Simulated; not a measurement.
# Data sheet: Nb (DFT)

Nb:
```xyz
1
Lattice="-1.6350 1.6350 1.6350 1.6350 -1.6350 1.6350 1.6350 1.6350 -1.6350" Properties=species:S:1:pos:R:3 pbc="T T T"
Nb     0.0000     0.0000     0.0000
```

Space group Im-3m (No. 229), bcc (W type); conventional cell a = 3.2700 Å, b = 3.2700 Å, c = 3.2700 Å, α = 90.00°, β = 90.00°, γ = 90.00°.

Method: the unnamed program at the PBEsol level (PAW). Structure relaxed to zero pressure with the same functional. Other levels are named where they apply.

### Cell and energy

* **Volume per atom**: 17.48 Å³
* **Density**: 8.82 g/cm³

### Electronic structure

* **Electronic character**: metallic (no gap)
* **Density of states at the Fermi level**: 1.4 states/eV per atom (mean over ±0.08 eV)
* **Gap with spin–orbit coupling**: none (metallic)

### Mechanics

- Bulk modulus (Birch–Murnaghan fit) = 181 GPa
- Pressure derivative B′ = 3.8
- Elastic constants (relaxed ions, GPa) = C11 = 265, C12 = 142, C44 = 15.7
- Mechanical stability = stable (all eigenvalues of C positive)
- Hill bulk and shear moduli = 183 and 28.2 GPa
- Young's modulus = 80.6 GPa
- Poisson's ratio = 0.43
- Debye temperature from the elastic constants = 233 K

Measured values beside these (the calculation is for a static lattice, so differences also hold thermal and zero-point effects unless the basis says static lattice):

| quantity | measured | PBEsol | basis and source |
|---|---|---|---|
| a (Å) | 3.294 | 3.270 | static lattice; 0 K; static lattice: zero-point anharmonic expansion removed; as given in Daniel Mejia-Rodriguez, S. B. Trickey, Physical review. B. (2018), arXiv:1807.09216 |
| B₀ (GPa) | 173 | 181 | static lattice; 0 K; 0 K value with the zero-point phonon effect removed; as given in Daniel Mejia-Rodriguez, S. B. Trickey, Physical review. B. (2018), arXiv:1807.09216 |
| C11 (GPa) | 253 | 265 | 0 K or low temperature; 4 K; as given in Rui Wang, Xiaoxiao Ma, Linfeng Zhang et al., Physical Review Materials (2022), arXiv:2209.12322 |
| C12 (GPa) | 133 | 142 | 0 K or low temperature; 4 K; as given in Rui Wang, Xiaoxiao Ma, Linfeng Zhang et al., Physical Review Materials (2022), arXiv:2209.12322 |
| C44 (GPa) | 30.8 | 15.7 | 0 K or low temperature; 4 K; as given in Rui Wang, Xiaoxiao Ma, Linfeng Zhang et al., Physical Review Materials (2022), arXiv:2209.12322 |

The cell was relaxed with PBEsol under the symmetry of its start. The run is not spin-polarised. As this level gives no gap, shear constants depend on the k-mesh and smearing (Fermi–Dirac, 0.1 eV here). On the denser mesh and wider smearing of the elastic run this cell carries a stress of 0.5 GPa. Spin–orbit coupling is left out wherever it is not named.

Potentials: the earlier of the program's two PAW sets. The files were generated under PBE; for other functionals the program regenerates the frozen cores, and for LDA and PBEsol the local potential too.
